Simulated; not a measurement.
**Al₂H (doublet): one geometry, many settings at distance Al1–H3 = 2.548 Å**

What do other methods and options give for Al₂H (doublet) at this geometry, and how long do they take?

Program: an electronic-structure code, Gaussian basis. Level of theory: the settings change from run to run. These are calculated values, not measurements.

22 further runs of the same task are left out: 17 that didn't finish, 5 set aside as unsound or not needed.

## Step 1: The geometry

The geometry derives from a PBE0/def2-TZVP stationary point (not a proven minimum). One bond is set to the value named and the two fragments are kept rigid.

3 atoms, charge 0, spin multiplicity 2.

Atoms are counted from 1 here; the program's logs count them from 0.

Bond lengths: Al1–Al2 2.677 Å.

## Step 2: CASSCF(1,3)/STO-3G

Contents of in.yaml:

```yaml
crystal:
  periodic: [false, false, false]
  atoms:
    - {symbol: Al, position_ang: [0.000000, 0.000000, 0.042979]}
    - {symbol: Al, position_ang: [0.000000, 0.000000, -2.633959]}
    - {symbol: H, position_ang: [0.000000, 0.000000, 2.590979]}
basis:
  gaussian: {orbitals: STO-3G, fitting: {mean_field: def2-universal-jkfit}}
magnetization: {spin_polarized: false, initial_magnetization: 1}
correlation: {active_space: {window: {electrons: 1, orbitals: 3}, states: [{multiplicity: 2, weights: [0.5, 1]}], root: 1}}
```

Started as:

```
$ dft run in.yaml --threads 1 --pin off --events-out ev --progress --plain --max-ram 2393MiB
```

Output:

```text
Functional definition: HF
  name "HF"
  cite "Fock, Z. Phys. 61, 126 (1930) doi:10.1007/BF01340294"
  parent pbe
  exchange = exact_x
  correlation = 0
274 factors; integrals over basis functions are off by at most 7.2e-3 eV
mean field evaluation 1: about -13011.1385 eV, gradient 8.5e0 eV
mean field evaluation 2: about -13013.0772 eV, gradient 9.2e0 eV
mean field evaluation 4: about -13014.1040 eV, gradient 2.4e0 eV
mean field evaluation 8: about -13014.2188 eV, gradient 6.7e-7 eV
mean field evaluation 16: about -13014.2159 eV, gradient 3.7e-1 eV
mean field -13014.21882185 eV, -478.2637203485 hartree, gradient 6.7e-7 eV, S^2 0.750000; 2 other end points of the search recorded, 0 dependent functions left out
reference -13014.21882185 eV, -478.2637203485 hartree; 14, 13 occupied and 5, 6 virtual orbitals, 274 factors
state -13013.19409444 eV, -478.2260623109 hartree
state -13013.14677809 eV, -478.2243234670 hartree
an earlier search ended where averaged states of different weights were degenerate, so these states were given the mean of their weights and the orbitals were optimised with it; in the result, neighbours among these states lie up to 4.7e-2 eV apart
Total energy: -13013.14677809 eV, -478.2243234670 hartree
```

Run time: 0.57 s. Hardware: 1 thread of Arm Neoverse V1, shared host.

From the report: 3 determinants; active occupations (of the averaged states) 0.50, 0.50, 0.00.

## Step 3: CASCI(1,7)/6-31G

Contents of in.yaml:

```yaml
crystal:
  periodic: [false, false, false]
  atoms:
    - {symbol: Al, position_ang: [0.000000, 0.000000, 0.042979]}
    - {symbol: Al, position_ang: [0.000000, 0.000000, -2.633959]}
    - {symbol: H, position_ang: [0.000000, 0.000000, 2.590979]}
basis:
  gaussian: {orbitals: 6-31G}
magnetization: {spin_polarized: false, initial_magnetization: 1}
correlation: {active_space: {window: {electrons: 1, orbitals: 7}, fixed_orbitals: true}}
```

The command is unchanged.

Output:

```text
Functional definition: HF
  name "HF"
  cite "Fock, Z. Phys. 61, 126 (1930) doi:10.1007/BF01340294"
  parent pbe
  exchange = exact_x
  correlation = 0
308 factors; integrals over basis functions are off by at most 1.2e-4 eV
mean field evaluation 1: about -13175.0811 eV, gradient 1.0e1 eV
mean field evaluation 2: about -13175.0825 eV, gradient 1.1e1 eV
mean field evaluation 4: about -13176.3867 eV, gradient 1.1e0 eV
mean field evaluation 8: about -13176.4070 eV, gradient 3.1e-2 eV
mean field evaluation 16: about -13176.4070 eV, gradient 3.1e-3 eV
mean field evaluation 32: about -13175.6542 eV, gradient 2.3e0 eV
mean field evaluation 64: about -13175.1572 eV, gradient 8.7e-4 eV
mean field -13176.40702828 eV, -484.2240269999 hartree, gradient 2.0e-6 eV, S^2 0.750000; 8 other end points of the search recorded, 0 dependent functions left out
reference -13176.40702828 eV, -484.2240269999 hartree; 14, 13 occupied and 14, 15 virtual orbitals, 308 factors
state -13176.40702828 eV, -484.2240269999 hartree
Total energy: -13176.40702828 eV, -484.2240269999 hartree
```

Wall time 0.36 s (1 thread of Arm Neoverse V1, shared host).

From the report: 2 determinants; active occupations 1.00, 0.00, 0.00, 0.00, 0.00, 0.00, 0.00. With so small a space the active step adds no correlation: the energy is the mean field's.

## Step 4: NEVPT4(SD)(7,4)/STO-3G

Contents of in.yaml:

```yaml
crystal:
  periodic: [false, false, false]
  atoms:
    - {symbol: Al, position_ang: [0.000000, 0.000000, 0.042979]}
    - {symbol: Al, position_ang: [0.000000, 0.000000, -2.633959]}
    - {symbol: H, position_ang: [0.000000, 0.000000, 2.590979]}
basis:
  gaussian: {orbitals: STO-3G, fitting: {mean_field: def2-universal-jkfit}}
magnetization: {spin_polarized: false, initial_magnetization: 1}
correlation: {method: fic_nevpt4_sd, electrons: all, active_space: {window: {electrons: 7, orbitals: 4}, states: [{multiplicity: 2, weights: [1, 1, 0.5]}]}}
```

The command is unchanged.

Output, cut to the lines that bear on the results:

```text
Functional definition: HF
  name "HF"
  cite "Fock, Z. Phys. 61, 126 (1930) doi:10.1007/BF01340294"
  parent pbe
[...]
274 factors; integrals over basis functions are off by at most 7.2e-3 eV
[...]
mean field -13014.21882185 eV, -478.2637203485 hartree, gradient 6.7e-7 eV, S^2 0.750000; 2 other end points of the search recorded, 0 dependent functions left out
reference -13014.21882185 eV, -478.2637203485 hartree; 14, 13 occupied and 5, 6 virtual orbitals, 274 factors
state -13014.01960078 eV, -478.2563991095 hartree
state -13010.09409461 eV, -478.1121394182 hartree
state -13004.23075644 eV, -477.8966657149 hartree
state -13014.01960078 eV, -478.2563991095 hartree; corrected -13016.32265907 eV, -478.3410349405 hartree
state -13010.09409461 eV, -478.1121394182 hartree; corrected -13012.90385420 eV, -478.2153961787 hartree
state -13004.23075644 eV, -477.8966657149 hartree; corrected -13015.82833871 eV, -478.3228690022 hartree
WARN: the results are in doubt because a perturber of the state at -13004.23075644 eV, -477.8966657149 hartree has the amplitude 1.96; its orbitals belong in the active space
Total energy: -13014.85627305 eV, -478.2871462481 hartree
In doubt: a perturber of the state at -13004.23075644 eV, -477.8966657149 hartree has the amplitude 1.96; its orbitals belong in the active space
```

Wall time 0.36 s (1 thread of Arm Neoverse V1, shared host).

From the report: 4 determinants; active occupations (of the averaged states) 2.00, 1.80, 1.60, 1.60. Mind the lines of doubt at the end of the log.

## Step 5: CCSDT(Q)/B on ROHF/def2-SVP

Contents of in.yaml:

```yaml
crystal:
  periodic: [false, false, false]
  atoms:
    - {symbol: Al, position_ang: [0.000000, 0.000000, 0.042979]}
    - {symbol: Al, position_ang: [0.000000, 0.000000, -2.633959]}
    - {symbol: H, position_ang: [0.000000, 0.000000, 2.590979]}
basis:
  gaussian: {orbitals: def2-SVP}
magnetization: {spin_polarized: false, initial_magnetization: 1}
correlation: {method: ccsdt_q_b, electrons: outside_noble_gas}
scf: {lower_state_search: light}
```

The command is unchanged.

Output, cut to the lines that bear on the results:

```text
Functional definition: HF
  name "HF"
  cite "Fock, Z. Phys. 61, 126 (1930) doi:10.1007/BF01340294"
  parent pbe
[...]
614 factors; integrals over basis functions are off by at most 1.6e-7 eV
[...]
mean field -13173.05501462 eV, -484.1008427698 hartree, gradient 2.5e-6 eV, S^2 0.750000; 11 other end points of the search recorded, 0 dependent functions left out
[...]
determinant -13173.05501462 eV, -484.1008427698 hartree, with singles and doubles -13176.79203641 eV, -484.2381757877 hartree
determinant -13172.21908604 eV, -484.0701229613 hartree, with singles and doubles -13175.59206533 eV, -484.1940776640 hartree
determinant -13172.21868250 eV, -484.0701081314 hartree, with singles and doubles -13175.62830732 eV, -484.1954095324 hartree
determinant -13172.18672959 eV, -484.0689338836 hartree, with singles and doubles -13175.74921041 eV, -484.1998526391 hartree
[...]
determinant -13172.81544315 eV, -484.0920386808 hartree, with singles and doubles -13176.78255293 eV, -484.2378272763 hartree
determinant -13172.81544315 eV, -484.0920386808 hartree, with singles and doubles -13176.78176415 eV, -484.2377982892 hartree
determinant -13173.05501462 eV, -484.1008427698 hartree, with singles and doubles -13176.79176864 eV, -484.2381659473 hartree
unrestricted determinant -13173.49305741 eV, -484.1169405453 hartree, S^2 1.4946
10 core orbitals not correlated: weight in the atoms' cores, before any rotation towards them, 1.000 or more for the frozen orbitals, at most 0.000 for the correlated occupied ones
reference -13173.05501462 eV, -484.1008427698 hartree; 4, 3 occupied and 27, 28 virtual orbitals, 614 factors
second order -2.65855925 eV of doubles, -0.02538863 eV of singles
cycle   1  -3.28780879 eV  change   -6.0e-1 eV  update   1.1e-1
[...]
cycle  28  -3.99435174 eV  change   -4.2e-7 eV  update   8.2e-7
perturbative correction -0.01281515 eV, -0.0004709481 hartree
Total energy: -13177.06218151 eV, -484.2481034368 hartree
```

It took 12 s on 1 thread of Arm Neoverse V1, shared host.

From the report: correlation -4.0072 eV; T1 0.045; largest double amplitude 0.25.

## Step 6: MP2 on ROHF/6-31G

in.yaml: that of step 5 with these lines changed.

```diff
@@ -7,5 +7,5 @@
 basis:
-  gaussian: {orbitals: def2-SVP}
+  gaussian: {orbitals: 6-31G}
 magnetization: {spin_polarized: false, initial_magnetization: 1}
-correlation: {method: ccsdt_q_b, electrons: outside_noble_gas}
-scf: {lower_state_search: light}
+correlation: {method: mp2, electrons: all}
+scf: {lower_state_search: off}
```

Same command.

Output:

```text
Functional definition: HF
  name "HF"
  cite "Fock, Z. Phys. 61, 126 (1930) doi:10.1007/BF01340294"
  parent pbe
  exchange = exact_x
  correlation = 0
these checks for a lower state are left out or cut short: stability, starts, cluster_reference, orbital_swaps, neighbouring_geometries, increment
308 factors; integrals over basis functions are off by at most 1.2e-4 eV
mean field evaluation 1: about -13175.0811 eV, gradient 1.0e1 eV
mean field evaluation 2: about -13175.0825 eV, gradient 1.1e1 eV
mean field evaluation 4: about -13176.3867 eV, gradient 1.1e0 eV
mean field evaluation 8: about -13176.4070 eV, gradient 3.1e-2 eV
mean field -13176.40702828 eV, -484.2240269999 hartree, gradient 2.0e-6 eV, S^2 0.750000; 0 other end points of the search recorded, 0 dependent functions left out
reference -13176.40702828 eV, -484.2240269999 hartree; 14, 13 occupied and 14, 15 virtual orbitals, 308 factors
second order -1.96411756 eV of doubles, -0.00676319 eV of singles
Total energy: -13178.37790903 eV, -484.2964555313 hartree
Checks for a lower state left out: stability, starts, cluster_reference, orbital_swaps, neighbouring_geometries, increment
```

Wall time 0.15 s (1 thread of Arm Neoverse V1, shared host).

## Step 7: CCSDT(Q) on UHF/6-31G

in.yaml: that of step 6 with these lines changed.

```diff
@@ -8,4 +8,3 @@
   gaussian: {orbitals: 6-31G}
-magnetization: {spin_polarized: false, initial_magnetization: 1}
-correlation: {method: mp2, electrons: all}
-scf: {lower_state_search: off}
+magnetization: {spin_polarized: true, initial_magnetization: 1}
+correlation: {method: ccsdt_q, electrons: valence}
```

Launched as before.

Output, cut to the lines that bear on the results:

```text
Functional definition: HF
  name "HF"
  cite "Fock, Z. Phys. 61, 126 (1930) doi:10.1007/BF01340294"
  parent pbe
[...]
541 factors; integrals over basis functions are off by at most 1.5e-7 eV
[...]
mean field -13176.82317980 eV, -484.2393202861 hartree, gradient 1.3e-6 eV, S^2 1.429873; 40 other end points of the search recorded, 0 dependent functions left out
determinant -13176.82317980 eV, -484.2393202861 hartree, with singles and doubles -13179.16670576 eV, -484.3254432768 hartree
determinant -13176.72268088 eV, -484.2356270188 hartree, with singles and doubles -13179.12209868 eV, -484.3238039966 hartree
determinant -13176.21182270 eV, -484.2168533271 hartree, with singles and doubles -13178.30685279 eV, -484.2938442627 hartree
determinant -13176.14120732 eV, -484.2142582599 hartree, with singles and doubles -13178.16281640 eV, -484.2885510230 hartree
[...]
determinant -13176.82317980 eV, -484.2393202861 hartree, with singles and doubles -13179.20055135 eV, -484.3266870792 hartree
determinant -13176.72268088 eV, -484.2356270188 hartree, with singles and doubles -13179.17385529 eV, -484.3257060171 hartree
determinant -13176.42049688 eV, -484.2245219618 hartree, with singles and doubles -13179.23282035 eV, -484.3278729429 hartree
10 core orbitals not correlated: weight in the atoms' cores, before any rotation towards them, 1.000 or more for the frozen orbitals, at most 0.000 for the correlated occupied ones
reference -13176.82317980 eV, -484.2393202861 hartree; 4, 3 occupied and 14, 15 virtual orbitals, 541 factors
second order -1.33229211 eV of doubles, -0.00000000 eV of singles
cycle   1  -1.77823429 eV  change   -4.5e-1 eV  update   9.8e-2
[...]
cycle  31  -2.54755458 eV  change    1.7e-7 eV  update   1.5e-7
perturbative correction -0.00923070 eV, -0.0003392219 hartree
Total energy: -13179.37996508 eV, -484.3332804119 hartree
```

Wall time 8.5 s (1 thread of Arm Neoverse V1, shared host).

From the report: ⟨S²⟩ of the determinant 1.430 (pure doublet: 0.75); correlation -2.5568 eV; T1 0.111; largest double amplitude 0.19. The determinant is far from a pure spin state, so its energy mixes those of several spin states (harmless only where they are near-degenerate, as at dissociation).

## Step 8: NEVPT4(SD)(1,6)/cc-pVDZ

Contents of in.yaml:

```yaml
crystal:
  periodic: [false, false, false]
  atoms:
    - {symbol: Al, position_ang: [0.000000, 0.000000, 0.042979]}
    - {symbol: Al, position_ang: [0.000000, 0.000000, -2.633959]}
    - {symbol: H, position_ang: [0.000000, 0.000000, 2.590979]}
basis:
  gaussian: {orbitals: cc-pVDZ}
magnetization: {spin_polarized: false, initial_magnetization: 1}
correlation: {method: fic_nevpt4_sd, electrons: outside_noble_gas, active_space: {window: {electrons: 1, orbitals: 6}}}
```

Launched as before.

Output, cut to the lines that bear on the results:

```text
Functional definition: HF
  name "HF"
  cite "Fock, Z. Phys. 61, 126 (1930) doi:10.1007/BF01340294"
  parent pbe
[...]
406 factors; integrals over basis functions are off by at most 9.4e-4 eV
[...]
mean field -13177.63071039 eV, -484.2689964878 hartree, gradient 1.3e-6 eV, S^2 0.750000; 8 other end points of the search recorded, 0 dependent functions left out
reference -13177.63071039 eV, -484.2689964878 hartree; 14, 13 occupied and 27, 28 virtual orbitals, 406 factors
state -13177.63071039 eV, -484.2689964878 hartree
state -13177.63071039 eV, -484.2689964878 hartree; corrected -13181.42527063 eV, -484.4084440046 hartree
WARN: 5 active orbitals are nearly empty or full. The corrections depend on them more than the energy does, and are more stable in an active space without them
Total energy: -13181.42527063 eV, -484.4084440046 hartree
```

Run time: 1.6 s. Hardware: 1 thread of Arm Neoverse V1, shared host.

From the report: 2 determinants; active occupations 1.00, 0.00, 0.00, 0.00, 0.00, 0.00. 

## Step 9: MP2 on UHF/def2-mTZVP

Contents of in.yaml:

```yaml
crystal:
  periodic: [false, false, false]
  atoms:
    - {symbol: Al, position_ang: [0.000000, 0.000000, 0.042979]}
    - {symbol: Al, position_ang: [0.000000, 0.000000, -2.633959]}
    - {symbol: H, position_ang: [0.000000, 0.000000, 2.590979]}
basis:
  gaussian: {orbitals: def2-mTZVP}
magnetization: {spin_polarized: true, initial_magnetization: 1}
correlation: {method: mp2, electrons: outside_noble_gas}
scf: {lower_state_search: full}
```

Launched as before.

Output, cut to the lines that bear on the results:

```text
Functional definition: HF
  name "HF"
  cite "Fock, Z. Phys. 61, 126 (1930) doi:10.1007/BF01340294"
  parent pbe
[...]
421 factors; integrals over basis functions are off by at most 6.7e-4 eV
[...]
mean field -13177.89658318 eV, -484.2787671327 hartree, gradient 1.3e-6 eV, S^2 1.448194; 29 other end points of the search recorded, 0 dependent functions left out
10 core orbitals not correlated: weight in the atoms' cores, before any rotation towards them, 1.000 or more for the frozen orbitals, at most 0.000 for the correlated occupied ones
reference -13177.89658318 eV, -484.2787671327 hartree; 4, 3 occupied and 33, 34 virtual orbitals, 421 factors
second order -1.92803268 eV of doubles, -0.00000000 eV of singles
Total energy: -13179.82461586 eV, -484.3496210269 hartree
```

It took 3.5 s on 1 thread of Arm Neoverse V1, shared host.

From the report: ⟨S²⟩ of the determinant 1.448 (pure doublet: 0.75). The determinant is far from a pure spin state, so its energy mixes those of several spin states (harmless only where they are near-degenerate, as at dissociation).

## Step 10: CCSDT(Q)/6-31G

Contents of in.yaml:

```yaml
crystal:
  periodic: [false, false, false]
  atoms:
    - {symbol: Al, position_ang: [0.000000, 0.000000, 0.042979]}
    - {symbol: Al, position_ang: [0.000000, 0.000000, -2.633959]}
    - {symbol: H, position_ang: [0.000000, 0.000000, 2.590979]}
basis:
  gaussian: {orbitals: 6-31G, point_charges: [{charge: 1.00, position_ang: [4.394, 0.116, 0.727]}]}
magnetization: {spin_polarized: false, initial_magnetization: 1}
hamiltonian: {xc: {name: PBE}}
correlation: {method: ccsdt_q, electrons: outside_noble_gas}
accuracy: high
scf: {lower_state_search: off}
```

Same command.

Output, cut to the lines that bear on the results:

```text
Functional definition: PBE
  name "PBE"
  cite "Perdew, Burke & Ernzerhof, Phys. Rev. Lett. 77, 3865 (1996) doi:10.1103/PhysRevLett.77.3865"
  parent pbe
[...]
563 factors; integrals over basis functions are off by at most 2.8e-9 eV
[...]
mean field -13197.88775528 eV, -485.0134291568 hartree, gradient 4.6e-8 eV, S^2 0.750000; 0 other end points of the search recorded, 0 dependent functions left out
10 core orbitals not correlated: weight in the atoms' cores, before any rotation towards them, 1.000 or more for the frozen orbitals, at most 0.000 for the correlated occupied ones
reference -13176.20318878 eV, -484.2165360365 hartree; 4, 3 occupied and 14, 15 virtual orbitals, 563 factors
second order -2.08085484 eV of doubles, -0.24651463 eV of singles
cycle   1  -2.77971501 eV  change   -4.6e-1 eV  update   1.1e-1
[...]
cycle  43  -3.32449806 eV  change   1.8e-11 eV  update  6.0e-10
perturbative correction -0.00658329 eV, -0.0002419315 hartree
Total energy: -13179.53427014 eV, -484.3389510184 hartree
Checks for a lower state left out: stability, starts, cluster_reference, orbital_swaps, neighbouring_geometries, increment
```

Wall time 3.4 s (1 thread of Arm Neoverse V1, shared host).

From the report: correlation -3.3311 eV; T1 0.028; largest double amplitude 0.17. The orbitals are Kohn-Sham ones, so correlation energy and T1 don't compare with those on Hartree-Fock orbitals.

## Step 11: All runs side by side

Where basis and cores are those of an earlier FCI/6-31G run (-13179.3838 eV), and the state is the same kind, the miss against it is given. † marks a result that the program doubts.

```tsv
level	correlated	functions	energy (eV)	from FCI (meV)	time
CASSCF(1,3)/STO-3G (excited root 1 of an average)		19	-13013.1468		0.57 s
CASCI(1,7)/6-31G		28	-13176.4070	2976.7	0.36 s
NEVPT4(SD)(7,4)/STO-3G (mean of several states) †	all	19	-13014.8563		0.36 s
CCSDT(Q)/B on ROHF/def2-SVP	outside noble gas	41	-13177.0622		12 s
MP2 on ROHF/6-31G	all	28	-13178.3779		0.15 s
CCSDT(Q) on UHF/6-31G	valence	28	-13179.3800	3.8	8.5 s
NEVPT4(SD)(1,6)/cc-pVDZ †	outside noble gas	41	-13181.4253		1.6 s
MP2 on UHF/def2-mTZVP	outside noble gas	47	-13179.8246		3.5 s
CCSDT(Q)/6-31G (beside a point charge, on PBE orbitals)	outside noble gas	28	-13179.5343		3.4 s
```

## Step 12: Results

| quantity | value |
| --- | --- |
| runs | 9 |
| quickest | MP2 on ROHF/6-31G, 0.15 s |
| slowest | CCSDT(Q)/B on ROHF/def2-SVP, 12 s |

What this shows: Total energies in different bases, with other cores or another treatment of relativity can't be set against each other. CCSDT(Q)/B on ROHF/def2-SVP took 77 times as long as MP2 on ROHF/6-31G; the jobs differ in more than the method. Hartree-Fock, CASSCF and CASCI lack dynamic correlation by design.
